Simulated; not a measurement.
# Li₂− (doublet): PBE, r2SCAN, PBE0, B3LYP, wB97M-V, B2PLYP, RPA-PBE over vertical spin and charge gaps, aug-cc-pVTZ

How well do these functionals follow the top wave-function level for Li₂− (doublet) over vertical spin and charge gaps?

Method: aug-cc-pVTZ, all electrons in the functionals, frozen cores in the correlation of double hybrids and RPA; program: unnamed code, Gaussian basis.

To be run: PBE, r2SCAN, PBE0, B3LYP, wB97M-V, B2PLYP, RPA-PBE, at charge -1, doublet; charge -1, quartet; charge 0, singlet; charge 0, triplet.

21 further runs of the same task are left out: 5 for a known fault of the program, 5 that didn't finish, 11 set aside as unsound or not needed.

### Step 1. What is computed

The geometry is a PBE0/def2-TZVPD stationary point (not a proven minimum).

2 atoms, charge -1, spin multiplicity 2.

Atoms are counted from 1 here; the program's logs count them from 0.

No contacts short enough for the rule that draws bonds.

Coordinates:

```
Li    0.0000    0.0000    0.0000
Li    0.0000    0.0000    3.1176
```

No dispersion term is added; wB97M-V holds VV10 nonlocal correlation. B3LYP takes the VWN-RPA correlation.

The geometry shown and the zero of energy belong to the point charge -1, doublet. The yardstick, FCI, and other wave-function levels (R restricted, U unrestricted, valence and pair active spaces) come from earlier runs.

### Step 2. PBE, charge -1, doublet

in.yaml reads:

```yaml
crystal:
  periodic: [false, false, false]
  atoms:
    - {symbol: Li, position_ang: [0.000000, 0.000000, 0.000000]}
    - {symbol: Li, position_ang: [0.000000, 0.000000, 3.117600]}
basis:
  gaussian: {orbitals: aug-cc-pVTZ}
total_charge: -1
magnetization: {spin_polarized: true, initial_magnetization: 1}
hamiltonian: {xc: {name: PBE}}
output: {orbitals: {seedname: orbitals}}
```

On the command line:

```sh
> dft run in.yaml --threads 1 --pin off --events-out ev --progress --plain --max-ram 2393MiB
```

The program printed (excerpt; [...] marks lines left out):

```text
Functional definition: PBE
  name "PBE"
  cite "Perdew, Burke & Ernzerhof, Phys. Rev. Lett. 77, 3865 (1996) doi:10.1103/PhysRevLett.77.3865"
  parent pbe
[...]
308 factors; their error is unknown
[...]
mean field -407.45703527 eV, -14.9737698620 hartree, gradient 1.6e-5 eV, S^2 0.838927; 17 other end points of the search recorded, 0 dependent functions left out
reference -407.45707922 eV, -14.9737714768 hartree; 4, 3 occupied and 88, 89 virtual orbitals, 308 factors
Total energy: -407.45707922 eV, -14.9737714768 hartree
```

Wall time 14 s (1 thread of Arm Neoverse V2, shared host).

From the report: ⟨S²⟩ of the determinant 0.839 (pure doublet: 0.75).

### Step 3. PBE, charge -1, quartet

Changes to in.yaml since step 2:

```diff
@@ -8,3 +8,3 @@
 total_charge: -1
-magnetization: {spin_polarized: true, initial_magnetization: 1}
+magnetization: {spin_polarized: true, initial_magnetization: 3}
 hamiltonian: {xc: {name: PBE}}
```

The command is unchanged.

The program printed (excerpt; [...] marks lines left out):

```text
Functional definition: PBE
  name "PBE"
  cite "Perdew, Burke & Ernzerhof, Phys. Rev. Lett. 77, 3865 (1996) doi:10.1103/PhysRevLett.77.3865"
  parent pbe
[...]
308 factors; their error is unknown
[...]
mean field -406.47238479 eV, -14.9375846241 hartree, gradient 5.7e-6 eV, S^2 3.750001; 15 other end points of the search recorded, 0 dependent functions left out
reference -406.47242655 eV, -14.9375861590 hartree; 5, 2 occupied and 87, 90 virtual orbitals, 308 factors
Total energy: -406.47242655 eV, -14.9375861590 hartree
```

Wall time 21 s (1 thread of Arm Neoverse V2, shared host).

From the report: ⟨S²⟩ of the determinant 3.750 (pure quartet: 3.75).

From charge -1, doublet: +0.985 eV.

### Step 4. PBE, charge 0, singlet

Changes to in.yaml since step 3:

```diff
@@ -7,4 +7,3 @@
   gaussian: {orbitals: aug-cc-pVTZ}
-total_charge: -1
-magnetization: {spin_polarized: true, initial_magnetization: 3}
+magnetization: {spin_polarized: true, initial_magnetization: 0}
 hamiltonian: {xc: {name: PBE}}
```

Launched as before.

The program printed (excerpt; [...] marks lines left out):

```text
Functional definition: PBE
  name "PBE"
  cite "Perdew, Burke & Ernzerhof, Phys. Rev. Lett. 77, 3865 (1996) doi:10.1103/PhysRevLett.77.3865"
  parent pbe
[...]
308 factors; their error is unknown
[...]
mean field -406.84091269 eV, -14.9511277749 hartree, gradient 2.7e-6 eV, S^2 0.000000; 5 other end points of the search recorded, 0 dependent functions left out
reference -406.84095462 eV, -14.9511293155 hartree; 3, 3 occupied and 89, 89 virtual orbitals, 308 factors
Total energy: -406.84095462 eV, -14.9511293155 hartree
```

Wall time 6 s (1 thread of Arm Neoverse V2, shared host).

From the report: ⟨S²⟩ of the determinant 0.000 (pure singlet: 0.00).

From charge -1, doublet: +0.616 eV.

### Step 5. PBE, charge 0, triplet

Changes to in.yaml since step 4:

```diff
@@ -7,3 +7,3 @@
   gaussian: {orbitals: aug-cc-pVTZ}
-magnetization: {spin_polarized: true, initial_magnetization: 0}
+magnetization: {spin_polarized: true, initial_magnetization: 2}
 hamiltonian: {xc: {name: PBE}}
```

Launched as before.

The program printed (excerpt; [...] marks lines left out):

```text
Functional definition: PBE
  name "PBE"
  cite "Perdew, Burke & Ernzerhof, Phys. Rev. Lett. 77, 3865 (1996) doi:10.1103/PhysRevLett.77.3865"
  parent pbe
[...]
308 factors; their error is unknown
[...]
mean field -406.12442830 eV, -14.9247974589 hartree, gradient 6.4e-6 eV, S^2 2.000001; 7 other end points of the search recorded, 0 dependent functions left out
reference -406.12447680 eV, -14.9247992412 hartree; 4, 2 occupied and 88, 90 virtual orbitals, 308 factors
Total energy: -406.12447680 eV, -14.9247992412 hartree
```

Run time: 6.5 s. Hardware: 1 thread of Arm Neoverse V2, shared host.

From the report: ⟨S²⟩ of the determinant 2.000 (pure triplet: 2.00).

From charge -1, doublet: +1.333 eV.

### Step 6. r2SCAN, charge -1, doublet

in.yaml reads:

```yaml
crystal:
  periodic: [false, false, false]
  atoms:
    - {symbol: Li, position_ang: [0.000000, 0.000000, 0.000000]}
    - {symbol: Li, position_ang: [0.000000, 0.000000, 3.117600]}
basis:
  gaussian: {orbitals: aug-cc-pVTZ}
total_charge: -1
magnetization: {spin_polarized: true, initial_magnetization: 1}
hamiltonian: {xc: {name: r2SCAN}}
output: {forces: true}
```

The command is unchanged.

The program printed (excerpt; [...] marks lines left out):

```text
Functional definition: r2SCAN
  name "r2SCAN"
  cite "Furness, Kaplan, Ning, Perdew & Sun, J. Phys. Chem. Lett. 11, 8208 (2020) doi:10.1021/acs.jpclett.0c02405"
  cite "Furness, Kaplan, Ning, Perdew & Sun, J. Phys. Chem. Lett. 11, 9248 (2020) doi:10.1021/acs.jpclett.0c03077"
  parent r2scan
[...]
308 factors; their error is unknown
[...]
mean field -408.40983523 eV, -15.0087846147 hartree, gradient 6.5e-6 eV, S^2 0.932047; 15 other end points of the search recorded, 0 dependent functions left out
[...]
reference -408.41006347 eV, -15.0087930024 hartree; 4, 3 occupied and 88, 89 virtual orbitals, 308 factors
Total energy: -408.41006347 eV, -15.0087930024 hartree
Atom 0 at     0.000000     0.000000     0.000000 Å, force    -0.000000     0.000000    -0.008196 eV/Å
Atom 1 at     0.000000     0.000000     3.117600 Å, force     0.000000    -0.000000     0.008196 eV/Å
Dipole moment:    -0.000000     0.000000    -0.000000 e Å
```

Run time: 40 s. Hardware: 1 thread of Arm Neoverse V2, shared host.

From the report: ⟨S²⟩ of the determinant 0.932 (pure doublet: 0.75).

### Step 7. r2SCAN, charge -1, quartet

Changes to in.yaml since step 6:

```diff
@@ -8,3 +8,3 @@
 total_charge: -1
-magnetization: {spin_polarized: true, initial_magnetization: 1}
+magnetization: {spin_polarized: true, initial_magnetization: 3}
 hamiltonian: {xc: {name: r2SCAN}}
```

The command is unchanged.

The program printed (excerpt; [...] marks lines left out):

```text
Functional definition: r2SCAN
  name "r2SCAN"
  cite "Furness, Kaplan, Ning, Perdew & Sun, J. Phys. Chem. Lett. 11, 8208 (2020) doi:10.1021/acs.jpclett.0c02405"
  cite "Furness, Kaplan, Ning, Perdew & Sun, J. Phys. Chem. Lett. 11, 9248 (2020) doi:10.1021/acs.jpclett.0c03077"
  parent r2scan
[...]
308 factors; their error is unknown
[...]
mean field -407.47404395 eV, -14.9743949194 hartree, gradient 2.1e-6 eV, S^2 3.750017; 21 other end points of the search recorded, 0 dependent functions left out
[...]
reference -407.47423425 eV, -14.9744019128 hartree; 5, 2 occupied and 87, 90 virtual orbitals, 308 factors
Total energy: -407.47423425 eV, -14.9744019128 hartree
Atom 0 at     0.000000     0.000000     0.000000 Å, force    -0.000000     0.000000    -0.010899 eV/Å
Atom 1 at     0.000000     0.000000     3.117600 Å, force     0.000000    -0.000000     0.010899 eV/Å
Dipole moment:     0.000000     0.000000    -0.000000 e Å
```

Run time: 47 s. Hardware: 1 thread of Arm Neoverse V2, shared host.

From the report: ⟨S²⟩ of the determinant 3.750 (pure quartet: 3.75).

From charge -1, doublet: +0.936 eV.

### Step 8. r2SCAN, charge 0, singlet

in.yaml reads:

```yaml
crystal:
  periodic: [false, false, false]
  atoms:
    - {symbol: Li, position_ang: [0.000000, 0.000000, 0.000000]}
    - {symbol: Li, position_ang: [0.000000, 0.000000, 3.117600]}
basis:
  gaussian: {orbitals: aug-cc-pVTZ}
magnetization: {spin_polarized: true, initial_magnetization: 0}
hamiltonian: {xc: {name: r2SCAN}}
```

Same command.

The program printed (excerpt; [...] marks lines left out):

```text
Functional definition: r2SCAN
  name "r2SCAN"
  cite "Furness, Kaplan, Ning, Perdew & Sun, J. Phys. Chem. Lett. 11, 8208 (2020) doi:10.1021/acs.jpclett.0c02405"
  cite "Furness, Kaplan, Ning, Perdew & Sun, J. Phys. Chem. Lett. 11, 9248 (2020) doi:10.1021/acs.jpclett.0c03077"
  parent r2scan
[...]
308 factors; their error is unknown
[...]
mean field -407.77074141 eV, -14.9852983498 hartree, gradient 1.1e-5 eV, S^2 0.185858; 9 other end points of the search recorded, 0 dependent functions left out
reference -407.77078872 eV, -14.9853000887 hartree; 3, 3 occupied and 89, 89 virtual orbitals, 308 factors
Total energy: -407.77078872 eV, -14.9853000887 hartree
```

Run time: 19 s. Hardware: 1 thread of Arm Neoverse V2, shared host.

From the report: ⟨S²⟩ of the determinant 0.186 (pure singlet: 0.00).

From charge -1, doublet: +0.639 eV.

### Step 9. r2SCAN, charge 0, triplet

Changes to in.yaml since step 8:

```diff
@@ -7,3 +7,3 @@
   gaussian: {orbitals: aug-cc-pVTZ}
-magnetization: {spin_polarized: true, initial_magnetization: 0}
+magnetization: {spin_polarized: true, initial_magnetization: 2}
 hamiltonian: {xc: {name: r2SCAN}}
```

Same command.

The program printed (excerpt; [...] marks lines left out):

```text
Functional definition: r2SCAN
  name "r2SCAN"
  cite "Furness, Kaplan, Ning, Perdew & Sun, J. Phys. Chem. Lett. 11, 8208 (2020) doi:10.1021/acs.jpclett.0c02405"
  cite "Furness, Kaplan, Ning, Perdew & Sun, J. Phys. Chem. Lett. 11, 9248 (2020) doi:10.1021/acs.jpclett.0c03077"
  parent r2scan
[...]
308 factors; their error is unknown
[...]
mean field -407.13446009 eV, -14.9619154426 hartree, gradient 8.9e-7 eV, S^2 2.000025; 7 other end points of the search recorded, 0 dependent functions left out
reference -407.13449523 eV, -14.9619167342 hartree; 4, 2 occupied and 88, 90 virtual orbitals, 308 factors
Total energy: -407.13449523 eV, -14.9619167342 hartree
```

Wall time 16 s (1 thread of Arm Neoverse V2, shared host).

From the report: ⟨S²⟩ of the determinant 2.000 (pure triplet: 2.00).

From charge -1, doublet: +1.276 eV.

### Step 10. PBE0, charge -1, doublet

in.yaml reads:

```yaml
crystal:
  periodic: [false, false, false]
  atoms:
    - {symbol: Li, position_ang: [0.000000, 0.000000, 0.000000]}
    - {symbol: Li, position_ang: [0.000000, 0.000000, 3.117600]}
basis:
  gaussian: {orbitals: aug-cc-pVTZ}
total_charge: -1
magnetization: {spin_polarized: true, initial_magnetization: 1}
hamiltonian: {xc: {name: PBE0}}
output: {forces: true, orbitals: {seedname: orbitals}}
```

Same command.

The program printed (excerpt; [...] marks lines left out):

```text
Functional definition: PBE0
  name "PBE0"
  cite "Adamo & Barone, J. Chem. Phys. 110, 6158 (1999) doi:10.1063/1.478522"
  cite "Perdew, Burke & Ernzerhof, Phys. Rev. Lett. 77, 3865 (1996) doi:10.1103/PhysRevLett.77.3865"
  parent pbe
[...]
308 factors; their error is unknown
[...]
mean field -407.72301342 eV, -14.9835443785 hartree, gradient 1.5e-5 eV, S^2 0.886092; 19 other end points of the search recorded, 0 dependent functions left out
[...]
reference -407.72304847 eV, -14.9835456668 hartree; 4, 3 occupied and 88, 89 virtual orbitals, 308 factors
Total energy: -407.72304847 eV, -14.9835456668 hartree
Atom 0 at     0.000000     0.000000     0.000000 Å, force    -0.000000     0.000000     0.023698 eV/Å
Atom 1 at     0.000000     0.000000     3.117600 Å, force     0.000000    -0.000000    -0.023698 eV/Å
Dipole moment:    -0.000000     0.000000     0.000000 e Å
```

Run time: 14 s. Hardware: 1 thread of Arm Neoverse V2, shared host.

From the report: ⟨S²⟩ of the determinant 0.886 (pure doublet: 0.75).

### Step 11. PBE0, charge -1, quartet

Changes to in.yaml since step 10:

```diff
@@ -8,3 +8,3 @@
 total_charge: -1
-magnetization: {spin_polarized: true, initial_magnetization: 1}
+magnetization: {spin_polarized: true, initial_magnetization: 3}
 hamiltonian: {xc: {name: PBE0}}
```

The command is unchanged.

The program printed (excerpt; [...] marks lines left out):

```text
Functional definition: PBE0
  name "PBE0"
  cite "Adamo & Barone, J. Chem. Phys. 110, 6158 (1999) doi:10.1063/1.478522"
  cite "Perdew, Burke & Ernzerhof, Phys. Rev. Lett. 77, 3865 (1996) doi:10.1103/PhysRevLett.77.3865"
  parent pbe
[...]
308 factors; their error is unknown
[...]
mean field -406.71419866 eV, -14.9464711200 hartree, gradient 5.0e-11 eV, S^2 3.750002; 19 other end points of the search recorded, 0 dependent functions left out
[...]
reference -406.71422710 eV, -14.9464721651 hartree; 5, 2 occupied and 87, 90 virtual orbitals, 308 factors
Total energy: -406.71422710 eV, -14.9464721651 hartree
Atom 0 at     0.000000     0.000000     0.000000 Å, force     0.000000     0.000000    -0.191534 eV/Å
Atom 1 at     0.000000     0.000000     3.117600 Å, force    -0.000000    -0.000000     0.191534 eV/Å
Dipole moment:     0.000000     0.000000    -0.000000 e Å
```

Wall time 23 s (1 thread of Arm Neoverse V2, shared host).

From the report: ⟨S²⟩ of the determinant 3.750 (pure quartet: 3.75).

From charge -1, doublet: +1.009 eV.

### Step 12. PBE0, charge 0, singlet

in.yaml reads:

```yaml
crystal:
  periodic: [false, false, false]
  atoms:
    - {symbol: Li, position_ang: [0.000000, 0.000000, 0.000000]}
    - {symbol: Li, position_ang: [0.000000, 0.000000, 3.117600]}
basis:
  gaussian: {orbitals: aug-cc-pVTZ}
magnetization: {spin_polarized: true, initial_magnetization: 0}
hamiltonian: {xc: {name: PBE0}}
output: {orbitals: {seedname: orbitals}}
```

The command is unchanged.

The program printed (excerpt; [...] marks lines left out):

```text
Functional definition: PBE0
  name "PBE0"
  cite "Adamo & Barone, J. Chem. Phys. 110, 6158 (1999) doi:10.1063/1.478522"
  cite "Perdew, Burke & Ernzerhof, Phys. Rev. Lett. 77, 3865 (1996) doi:10.1103/PhysRevLett.77.3865"
  parent pbe
[...]
308 factors; their error is unknown
[...]
mean field -407.10542064 eV, -14.9608482624 hartree, gradient 8.3e-6 eV, S^2 0.000000; 2 other end points of the search recorded, 0 dependent functions left out
reference -407.10545097 eV, -14.9608493772 hartree; 3, 3 occupied and 89, 89 virtual orbitals, 308 factors
Total energy: -407.10545097 eV, -14.9608493772 hartree
```

Wall time 3.8 s (1 thread of Arm Neoverse V2, shared host).

From the report: ⟨S²⟩ of the determinant 0.000 (pure singlet: 0.00).

From charge -1, doublet: +0.618 eV.

[end of part 1 of 3]
